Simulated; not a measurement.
# P₂ (triplet): correlated methods under varied settings at distance P1–P2 = 3.712 Å

Aim: run P₂ (triplet) at one geometry under a spread of methods and options, and see what each costs and gives.

The runs use an electronic-structure code, Gaussian basis; the settings change from run to run.

33 further runs of the same task are left out: 10 for a known fault of the program, 23 that didn't finish.

## 1. The geometry

The geometry derives from a PBE0/def2-TZVP stationary point (not a proven minimum). One bond is set to the value named and the two fragments are kept rigid.

2 atoms, charge 0, spin multiplicity 3.

Atoms are counted from 1 here; the program's logs count them from 0.

No contacts short enough for the rule that draws bonds.

## 2. MRCISD+Q(relaxed)(2,6)/6-31G

Input file in.yaml:

```yaml
crystal:
  periodic: [false, false, false]
  atoms:
    - {symbol: P, position_ang: [0.000000, 0.000000, 0.000000]}
    - {symbol: P, position_ang: [0.000000, 0.000000, 3.712000]}
basis:
  gaussian: {orbitals: 6-31G, fitting: {mean_field: def2-universal-jkfit}}
magnetization: {spin_polarized: false, initial_magnetization: 2}
correlation: {method: fic_mrcisd_q_relaxed, electrons: all, active_space: {window: {electrons: 2, orbitals: 6}}}
accuracy: high
```

Launch:

```sh
> dft run in.yaml --threads 1 --pin off --events-out ev --progress --plain --max-ram 2393MiB
```

Standard output:

```text
Functional definition: HF
  name "HF"
  cite "Fock, Z. Phys. 61, 126 (1930) doi:10.1007/BF01340294"
  parent pbe
  exchange = exact_x
  correlation = 0
256 factors; integrals over basis functions are off by at most 4.5e-3 eV
mean field evaluation 1: about -18533.2605 eV, gradient 3.8e0 eV
mean field evaluation 2: about -18533.4008 eV, gradient 1.2e0 eV
mean field evaluation 4: about -18533.4129 eV, gradient 3.8e-2 eV
mean field evaluation 8: about -18533.4129 eV, gradient 5.2e-4 eV
mean field evaluation 16: about -18536.1971 eV, gradient 4.0e-1 eV
mean field evaluation 32: about -18535.9904 eV, gradient 3.3e-9 eV
mean field evaluation 64: about -18536.3543 eV, gradient 1.9e-1 eV
mean field evaluation 96: about -18535.9842 eV, gradient 1.8e-1 eV
mean field evaluation 128: about -18536.4124 eV, gradient 3.8e-2 eV
mean field evaluation 160: about -18536.0019 eV, gradient 3.0e-2 eV
mean field evaluation 192: about -18536.3986 eV, gradient 3.6e-1 eV
mean field evaluation 224: about -18536.2122 eV, gradient 2.0e-2 eV
mean field evaluation 256: about -18536.3877 eV, gradient 1.5e-1 eV
mean field evaluation 288: about -18534.2898 eV, gradient 1.3e-1 eV
mean field evaluation 320: about -18534.1366 eV, gradient 1.6e-2 eV
mean field -18536.41241290 eV, -681.2005917423 hartree, gradient 1.1e-8 eV, S^2 2.000000; 32 other end points of the search recorded, 0 dependent functions left out
[... 1 line left out ...]
state -18536.41266741 eV, -681.2006010956 hartree
contracted CI cycle   1: correlation 0.00000000 eV, 0.0000000000 hartree, residual 1.06e1 eV
contracted CI cycle   2: correlation -1.71188331 eV, -0.0629105512 hartree, residual 3.06e0 eV
contracted CI cycle   3: correlation -1.86574263 eV, -0.0685647770 hartree, residual 1.02e0 eV
contracted CI cycle   4: correlation -1.90430691 eV, -0.0699819882 hartree, residual 7.88e-1 eV
contracted CI cycle   5: correlation -1.96343564 eV, -0.0721549287 hartree, residual 1.31e0 eV
contracted CI cycle   6: correlation -2.19878755 eV, -0.0808039520 hartree, residual 2.87e0 eV
contracted CI cycle   7: correlation -1.75149016 eV, -0.0643660760 hartree, residual 1.63e0 eV
contracted CI cycle   8: correlation -1.83025882 eV, -0.0672607712 hartree, residual 9.06e-1 eV
contracted CI cycle   9: correlation -1.86577504 eV, -0.0685659680 hartree, residual 6.23e-1 eV
contracted CI cycle  10: correlation -1.89072741 eV, -0.0694829506 hartree, residual 7.20e-1 eV
contracted CI cycle  11: correlation -1.91822360 eV, -0.0704934169 hartree, residual 6.77e-1 eV
contracted CI cycle  12: correlation -1.95943868 eV, -0.0720080433 hartree, residual 1.05e0 eV
contracted CI cycle  13: correlation -1.82830104 eV, -0.0671888239 hartree, residual 1.72e0 eV
contracted CI cycle  14: correlation -1.87463415 eV, -0.0688915344 hartree, residual 4.43e-1 eV
contracted CI cycle  15: correlation -1.88227264 eV, -0.0691722437 hartree, residual 3.17e-1 eV
contracted CI cycle  16: correlation -1.88938568 eV, -0.0694336429 hartree, residual 3.68e-1 eV
contracted CI cycle  17: correlation -1.89478181 eV, -0.0696319473 hartree, residual 2.41e-1 eV
contracted CI cycle  18: correlation -1.89953550 eV, -0.0698066421 hartree, residual 3.51e-1 eV
contracted CI cycle  19: correlation -1.92402080 eV, -0.0707064603 hartree, residual 1.27e0 eV
contracted CI cycle  20: correlation -1.87507300 eV, -0.0689076617 hartree, residual 6.70e-1 eV
contracted CI cycle  21: correlation -1.88698550 eV, -0.0693454380 hartree, residual 3.05e-1 eV
contracted CI cycle  22: correlation -1.89002885 eV, -0.0694572791 hartree, residual 1.75e-1 eV
contracted CI cycle  23: correlation -1.89131696 eV, -0.0695046164 hartree, residual 1.26e-1 eV
contracted CI cycle  24: correlation -1.89252742 eV, -0.0695490997 hartree, residual 1.72e-1 eV
contracted CI cycle  25: correlation -1.89474953 eV, -0.0696307608 hartree, residual 2.22e-1 eV
contracted CI cycle  26: correlation -1.90919238 eV, -0.0701615257 hartree, residual 1.24e0 eV
[... 164 lines left out ...]
contracted CI cycle 191: correlation -1.89172545 eV, -0.0695196280 hartree, residual 7.33e-7 eV
contracted CI cycle 192: correlation -1.89172545 eV, -0.0695196280 hartree, residual 6.07e-7 eV
contracted CI cycle 193: correlation -1.89172545 eV, -0.0695196280 hartree, residual 6.38e-7 eV
contracted CI cycle 194: correlation -1.89172545 eV, -0.0695196280 hartree, residual 1.32e-6 eV
contracted CI cycle 195: correlation -1.89172545 eV, -0.0695196280 hartree, residual 7.98e-6 eV
contracted CI cycle 196: correlation -1.89172545 eV, -0.0695196280 hartree, residual 9.38e-7 eV
contracted CI cycle 197: correlation -1.89172545 eV, -0.0695196280 hartree, residual 6.11e-7 eV
contracted CI cycle 198: correlation -1.89172545 eV, -0.0695196280 hartree, residual 4.18e-7 eV
contracted CI cycle 199: correlation -1.89172545 eV, -0.0695196280 hartree, residual 5.23e-7 eV
contracted CI cycle 200: correlation -1.89172545 eV, -0.0695196280 hartree, residual 9.20e-7 eV
contracted CI cycle 201: correlation -1.89172545 eV, -0.0695196280 hartree, residual 2.02e-5 eV
contracted CI cycle 202: correlation -1.89172545 eV, -0.0695196280 hartree, residual 9.25e-7 eV
contracted CI cycle 203: correlation -1.89172545 eV, -0.0695196280 hartree, residual 4.48e-7 eV
contracted CI cycle 204: correlation -1.89172545 eV, -0.0695196280 hartree, residual 2.82e-7 eV
state -18536.41266741 eV, -681.2006010956 hartree; corrected -18538.53550302 eV, -681.2786138653 hartree
state -18536.23130512 eV, -681.1939361542 hartree
contracted CI cycle   1: correlation 0.00000000 eV, 0.0000000000 hartree, residual 1.13e1 eV
contracted CI cycle   2: correlation -2.70756347 eV, -0.0995011222 hartree, residual 3.65e0 eV
contracted CI cycle   3: correlation -3.23798525 eV, -0.1189937630 hartree, residual 1.95e0 eV
contracted CI cycle   4: correlation -3.38485111 eV, -0.1243909838 hartree, residual 1.08e0 eV
contracted CI cycle   5: correlation -3.41695947 eV, -0.1255709444 hartree, residual 4.82e-1 eV
contracted CI cycle   6: correlation -3.42381495 eV, -0.1258228787 hartree, residual 2.06e-1 eV
contracted CI cycle   7: correlation -3.42536706 eV, -0.1258799177 hartree, residual 1.23e-1 eV
contracted CI cycle   8: correlation -3.42620247 eV, -0.1259106183 hartree, residual 1.03e-1 eV
contracted CI cycle   9: correlation -3.42667981 eV, -0.1259281605 hartree, residual 6.00e-2 eV
contracted CI cycle  10: correlation -3.42680631 eV, -0.1259328092 hartree, residual 3.12e-2 eV
contracted CI cycle  11: correlation -3.42684725 eV, -0.1259343136 hartree, residual 2.02e-2 eV
contracted CI cycle  12: correlation -3.42686285 eV, -0.1259348869 hartree, residual 1.16e-2 eV
contracted CI cycle  13: correlation -3.42686657 eV, -0.1259350238 hartree, residual 4.52e-3 eV
contracted CI cycle  14: correlation -3.42686724 eV, -0.1259350481 hartree, residual 2.29e-3 eV
contracted CI cycle  15: correlation -3.42686749 eV, -0.1259350573 hartree, residual 1.52e-3 eV
contracted CI cycle  16: correlation -3.42686756 eV, -0.1259350599 hartree, residual 7.02e-4 eV
contracted CI cycle  17: correlation -3.42686757 eV, -0.1259350604 hartree, residual 3.24e-4 eV
contracted CI cycle  18: correlation -3.42686757 eV, -0.1259350605 hartree, residual 1.80e-4 eV
contracted CI cycle  19: correlation -3.42686757 eV, -0.1259350605 hartree, residual 8.41e-5 eV
contracted CI cycle  20: correlation -3.42686757 eV, -0.1259350605 hartree, residual 3.75e-5 eV
contracted CI cycle  21: correlation -3.42686757 eV, -0.1259350605 hartree, residual 1.87e-5 eV
contracted CI cycle  22: correlation -3.42686757 eV, -0.1259350605 hartree, residual 8.67e-6 eV
contracted CI cycle  23: correlation -3.42686757 eV, -0.1259350605 hartree, residual 5.18e-6 eV
contracted CI cycle  24: correlation -3.42686757 eV, -0.1259350605 hartree, residual 4.47e-6 eV
contracted CI cycle  25: correlation -3.42686757 eV, -0.1259350605 hartree, residual 2.98e-6 eV
contracted CI cycle  26: correlation -3.42686757 eV, -0.1259350605 hartree, residual 1.81e-6 eV
contracted CI cycle  27: correlation -3.42686757 eV, -0.1259350605 hartree, residual 9.13e-7 eV
contracted CI cycle  28: correlation -3.42686757 eV, -0.1259350605 hartree, residual 3.69e-7 eV
state -18536.23130512 eV, -681.1939361542 hartree; corrected -18541.10887782 eV, -681.3731836448 hartree
state -18536.23130512 eV, -681.1939361542 hartree; corrected -18541.10887782 eV, -681.3731836448 hartree
the orbitals are reached from a further start. From the first start the search ends at -18536.41266741 eV, -681.2006010956 hartree
WARN: 2 active orbitals are nearly empty or full. The corrections depend on them more than the energy does, and are more stable in an active space without them
WARN: the results are in doubt because another end's mean lies 0.181 eV lower, and its corrected mean 2.573 eV higher
Total energy: -18541.10887782 eV, -681.3731836448 hartree
In doubt: another end's mean lies 0.181 eV lower, and its corrected mean 2.573 eV higher
```

It took 43 s on 1 thread of Arm Neoverse V1, shared host.

From the report: 12 determinants; active occupations 1.00, 1.00, 0.00, 0.00, 0.00, 0.00. The program marks this result as in doubt; its last lines say why.

## 3. CASSCF(10,6)/6-31G*

Input file in.yaml:

```yaml
crystal:
  periodic: [false, false, false]
  atoms:
    - {symbol: P, position_ang: [0.000000, 0.000000, 0.000000]}
    - {symbol: P, position_ang: [0.000000, 0.000000, 3.712000]}
basis:
  gaussian: {orbitals: "6-31G*"}
magnetization: {spin_polarized: false, initial_magnetization: 2}
correlation: {active_space: {window: {electrons: 10, orbitals: 6}, states: [{multiplicity: 3, weights: [0.5, 1]}], root: 0}}
scf: {lower_state_search: off}
```

The command is unchanged.

Standard output:

```text
Functional definition: HF
  name "HF"
  cite "Fock, Z. Phys. 61, 126 (1930) doi:10.1007/BF01340294"
  parent pbe
  exchange = exact_x
  correlation = 0
these checks for a lower state are left out or cut short: stability, starts, cluster_reference, orbital_swaps, neighbouring_geometries, increment
553 factors; integrals over basis functions are off by at most 9.2e-8 eV
mean field evaluation 1: about -18533.3216 eV, gradient 4.0e0 eV
mean field evaluation 2: about -18533.3327 eV, gradient 4.1e0 eV
mean field evaluation 4: about -18533.4995 eV, gradient 4.2e-1 eV
mean field evaluation 8: about -18533.5008 eV, gradient 5.8e-2 eV
mean field evaluation 16: about -18533.5008 eV, gradient 7.1e-5 eV
mean field -18536.28658380 eV, -681.1959676084 hartree, gradient 1.5e-6 eV, S^2 2.000000; 0 other end points of the search recorded, 0 dependent functions left out
reference -18536.28658380 eV, -681.1959676084 hartree; 16, 14 occupied and 22, 24 virtual orbitals, 553 factors
state -18535.93637638 eV, -681.1830977229 hartree
state -18535.04858127 eV, -681.1504718545 hartree
an earlier search ended where averaged states of different weights were degenerate, so these states were given the mean of their weights and the orbitals were optimised with it; in the result, neighbours among these states lie up to 8.9e-1 eV apart
Total energy: -18535.93637638 eV, -681.1830977229 hartree
Checks for a lower state left out: stability, starts, cluster_reference, orbital_swaps, neighbouring_geometries, increment
```

It took 2.4 s on 1 thread of Arm Neoverse V1, shared host.

From the report: 36 determinants; active occupations (of the averaged states) 2.00, 2.00, 2.00, 1.50, 1.50, 1.00.

## 4. MP2 on UHF/6-31G

Input file in.yaml:

```yaml
crystal:
  periodic: [false, false, false]
  atoms:
    - {symbol: P, position_ang: [0.000000, 0.000000, 0.000000]}
    - {symbol: P, position_ang: [0.000000, 0.000000, 3.712000]}
basis:
  gaussian: {orbitals: 6-31G}
magnetization: {spin_polarized: true, initial_magnetization: 2}
correlation: {method: mp2, electrons: all}
```

The command is unchanged.

Standard output:

```text
Functional definition: HF
  name "HF"
  cite "Fock, Z. Phys. 61, 126 (1930) doi:10.1007/BF01340294"
  parent pbe
  exchange = exact_x
  correlation = 0
280 factors; integrals over basis functions are off by at most 2.4e-4 eV
mean field evaluation 1: about -18533.3406 eV, gradient 3.2e0 eV
mean field evaluation 2: about -18533.3414 eV, gradient 3.2e0 eV
mean field evaluation 4: about -18533.5034 eV, gradient 2.4e-1 eV
mean field evaluation 8: about -18533.5045 eV, gradient 2.2e-2 eV
mean field evaluation 16: about -18533.5041 eV, gradient 2.0e-4 eV
mean field evaluation 32: about -18538.3401 eV, gradient 4.6e0 eV
mean field evaluation 64: about -18537.8951 eV, gradient 6.9e0 eV
mean field evaluation 96: about -18538.5250 eV, gradient 2.2e-6 eV
mean field evaluation 128: about -18538.7427 eV, gradient 2.0e-2 eV
mean field evaluation 160: about -18538.6346 eV, gradient 9.9e-1 eV
mean field evaluation 192: about -18533.8934 eV, gradient 2.5e0 eV
mean field evaluation 224: about -18539.8319 eV, gradient 8.7e-2 eV
mean field evaluation 256: about -18535.3292 eV, gradient 1.5e-1 eV
mean field evaluation 288: about -18534.1409 eV, gradient 1.9e-4 eV
mean field -18539.97098654 eV, -681.3313669117 hartree, gradient 2.2e-6 eV, S^2 3.950641; 22 other end points of the search recorded, 0 dependent functions left out
reference -18539.97098654 eV, -681.3313669117 hartree; 16, 14 occupied and 10, 12 virtual orbitals, 280 factors
second order -0.90361773 eV of doubles, -0.00000000 eV of singles
Total energy: -18540.87460427 eV, -681.3645742509 hartree
```

It took 1.2 s on 1 thread of Arm Neoverse V1, shared host.

From the report: ⟨S²⟩ of the determinant 3.951 (pure triplet: 2.00). The determinant is far from a pure spin state, so its energy mixes those of several spin states (harmless only where they are near-degenerate, as at dissociation).

## 5. MRCISD+Q(relaxed)(10,7)/6-31G

Input file in.yaml:

```yaml
crystal:
  periodic: [false, false, false]
  atoms:
    - {symbol: P, position_ang: [0.000000, 0.000000, 0.000000]}
    - {symbol: P, position_ang: [0.000000, 0.000000, 3.712000]}
basis:
  gaussian: {orbitals: 6-31G}
magnetization: {spin_polarized: false, initial_magnetization: 2}
correlation: {method: fic_mrcisd_q_relaxed, electrons: outside_noble_gas, active_space: {window: {electrons: 10, orbitals: 7}}}
```

Same command.

Standard output:

```text
Functional definition: HF
  name "HF"
  cite "Fock, Z. Phys. 61, 126 (1930) doi:10.1007/BF01340294"
  parent pbe
  exchange = exact_x
  correlation = 0
280 factors; integrals over basis functions are off by at most 2.4e-4 eV
mean field evaluation 1: about -18533.2568 eV, gradient 3.8e0 eV
mean field evaluation 2: about -18533.2573 eV, gradient 3.8e0 eV
mean field evaluation 4: about -18533.4087 eV, gradient 3.3e-1 eV
mean field evaluation 8: about -18533.4094 eV, gradient 8.0e-3 eV
mean field evaluation 16: about -18535.0841 eV, gradient 5.2e0 eV
mean field evaluation 32: about -18535.4430 eV, gradient 8.1e0 eV
mean field evaluation 64: about -18535.7697 eV, gradient 4.7e-2 eV
mean field evaluation 96: about -18535.9937 eV, gradient 2.0e-1 eV
mean field evaluation 128: about -18536.3962 eV, gradient 5.3e-1 eV
mean field evaluation 160: about -18536.1507 eV, gradient 2.7e-1 eV
mean field evaluation 192: about -18536.3649 eV, gradient 5.4e-1 eV
mean field evaluation 224: about -18536.4073 eV, gradient 9.8e-2 eV
mean field evaluation 256: about -18536.3233 eV, gradient 1.0e0 eV
mean field evaluation 288: about -18536.4105 eV, gradient 7.2e-2 eV
mean field evaluation 320: about -18536.4080 eV, gradient 8.3e-2 eV
mean field evaluation 352: about -18536.0182 eV, gradient 8.2e-1 eV
mean field evaluation 384: about -18536.0568 eV, gradient 5.1e-2 eV
mean field evaluation 416: about -18536.3165 eV, gradient 4.4e-1 eV
mean field evaluation 448: about -18536.4070 eV, gradient 9.7e-1 eV
mean field evaluation 480: about -18533.8648 eV, gradient 1.2e-1 eV
mean field evaluation 512: about -18535.7726 eV, gradient 3.5e-4 eV
mean field evaluation 544: about -18534.1330 eV, gradient 5.1e-5 eV
mean field -18536.41064144 eV, -681.2005266426 hartree, gradient 7.9e-7 eV, S^2 2.000000; 35 other end points of the search recorded, 0 dependent functions left out
reference -18535.98878570 eV, -681.1850237300 hartree; 16, 14 occupied and 10, 12 virtual orbitals, 280 factors
state -18538.77837365 eV, -681.2875391962 hartree
contracted CI cycle   1: correlation -0.00000000 eV, -0.0000000000 hartree, residual 6.60e0 eV
contracted CI cycle   2: correlation -1.21297450 eV, -0.0445759907 hartree, residual 1.37e0 eV
contracted CI cycle   3: correlation -1.26976077 eV, -0.0466628478 hartree, residual 6.60e-1 eV
contracted CI cycle   4: correlation -1.28806914 eV, -0.0473356679 hartree, residual 4.03e-1 eV
contracted CI cycle   5: correlation -1.30035307 eV, -0.0477870939 hartree, residual 4.81e-1 eV
contracted CI cycle   6: correlation -1.31805124 eV, -0.0484374897 hartree, residual 6.63e-1 eV
contracted CI cycle   7: correlation -1.33774118 eV, -0.0491610816 hartree, residual 6.36e-1 eV
contracted CI cycle   8: correlation -1.35366519 eV, -0.0497462783 hartree, residual 2.36e-1 eV
contracted CI cycle   9: correlation -1.35539952 eV, -0.0498100137 hartree, residual 1.05e-1 eV
contracted CI cycle  10: correlation -1.35583099 eV, -0.0498258698 hartree, residual 4.60e-2 eV
contracted CI cycle  11: correlation -1.35594981 eV, -0.0498302364 hartree, residual 3.33e-2 eV
contracted CI cycle  12: correlation -1.35599269 eV, -0.0498318124 hartree, residual 2.36e-2 eV
contracted CI cycle  13: correlation -1.35601264 eV, -0.0498325453 hartree, residual 1.27e-2 eV
contracted CI cycle  14: correlation -1.35602002 eV, -0.0498328165 hartree, residual 6.23e-3 eV
contracted CI cycle  15: correlation -1.35602221 eV, -0.0498328972 hartree, residual 4.25e-3 eV
contracted CI cycle  16: correlation -1.35602302 eV, -0.0498329267 hartree, residual 3.24e-3 eV
contracted CI cycle  17: correlation -1.35602344 eV, -0.0498329423 hartree, residual 2.18e-3 eV
contracted CI cycle  18: correlation -1.35602360 eV, -0.0498329481 hartree, residual 1.44e-3 eV
contracted CI cycle  19: correlation -1.35602367 eV, -0.0498329507 hartree, residual 9.49e-4 eV
contracted CI cycle  20: correlation -1.35602371 eV, -0.0498329523 hartree, residual 6.55e-4 eV
contracted CI cycle  21: correlation -1.35602374 eV, -0.0498329533 hartree, residual 5.35e-4 eV
contracted CI cycle  22: correlation -1.35602376 eV, -0.0498329539 hartree, residual 4.68e-4 eV
contracted CI cycle  23: correlation -1.35602376 eV, -0.0498329542 hartree, residual 3.54e-4 eV
contracted CI cycle  24: correlation -1.35602377 eV, -0.0498329543 hartree, residual 1.88e-4 eV
contracted CI cycle  25: correlation -1.35602377 eV, -0.0498329544 hartree, residual 9.24e-5 eV
state -18538.77837365 eV, -681.2875391962 hartree; corrected -18540.32128097 eV, -681.3442399945 hartree
state -18538.12562352 eV, -681.2635510715 hartree
contracted CI cycle   1: correlation 0.00000000 eV, 0.0000000000 hartree, residual 7.89e0 eV
contracted CI cycle   2: correlation -2.76482484 eV, -0.1016054390 hartree, residual 2.82e0 eV
contracted CI cycle   3: correlation -3.30705510 eV, -0.1215320334 hartree, residual 1.84e0 eV
contracted CI cycle   4: correlation -3.42529236 eV, -0.1258771725 hartree, residual 8.85e-1 eV
contracted CI cycle   5: correlation -3.45137700 eV, -0.1268357654 hartree, residual 2.42e-1 eV
contracted CI cycle   6: correlation -3.45327845 eV, -0.1269056423 hartree, residual 8.12e-2 eV
contracted CI cycle   7: correlation -3.45352613 eV, -0.1269147443 hartree, residual 3.72e-2 eV
contracted CI cycle   8: correlation -3.45358978 eV, -0.1269170836 hartree, residual 1.88e-2 eV
contracted CI cycle   9: correlation -3.45360526 eV, -0.1269176524 hartree, residual 6.42e-3 eV
contracted CI cycle  10: correlation -3.45360748 eV, -0.1269177339 hartree, residual 2.87e-3 eV
contracted CI cycle  11: correlation -3.45360791 eV, -0.1269177496 hartree, residual 1.30e-3 eV
contracted CI cycle  12: correlation -3.45360797 eV, -0.1269177521 hartree, residual 7.53e-4 eV
contracted CI cycle  13: correlation -3.45360800 eV, -0.1269177531 hartree, residual 3.49e-4 eV
contracted CI cycle  14: correlation -3.45360801 eV, -0.1269177532 hartree, residual 1.20e-4 eV
state -18538.12562352 eV, -681.2635510715 hartree; corrected -18543.88389693 eV, -681.4751637163 hartree
state -18538.12562352 eV, -681.2635510715 hartree; corrected -18543.88389693 eV, -681.4751637163 hartree
WARN: the results are in doubt because another end's mean lies 0.653 eV lower, and its corrected mean 3.563 eV higher
Total energy: -18543.88389693 eV, -681.4751637163 hartree
In doubt: another end's mean lies 0.653 eV lower, and its corrected mean 3.563 eV higher
```

Run time: 5.5 s. Hardware: 1 thread of Arm Neoverse V1, shared host.

From the report: 52 determinants; active occupations 2.00, 2.00, 2.00, 1.05, 1.05, 0.95, 0.95. Mind the lines of doubt at the end of the log.

(Part 1 of 2 ends here.)
